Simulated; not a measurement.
Task: Sn (diamond, space group No. 227) is relaxed with LDA (plane waves, PAW). What lattice parameters of the conventional cell result?

Result: a = 6.474 Å.

Measured, for comparison: gap (eV) 0.00 [temperature not stated; as given in arXiv:1807.05623] against 0.00 (no spin–orbit coupling); a (Å) 6.477 [static lattice; 0 K; as given in Daniel Mejia-Rodriguez, S. B. Trickey, Physical review. B. (2018), arXiv:1807.09216] against 6.474. The calculation is for a static lattice.

Space group Fd-3m (diamond). This is a known low-temperature phase of the composition, computed here at zero pressure and temperature. The LDA relaxation kept the symmetry of its start; phonons on a q-mesh show no instability. Spin–orbit coupling is left out wherever it is not named.

Potentials: the earlier of the program's two PAW sets. The files were generated under PBE; for other functionals the program regenerates the frozen cores, and for LDA and PBEsol the local potential too.
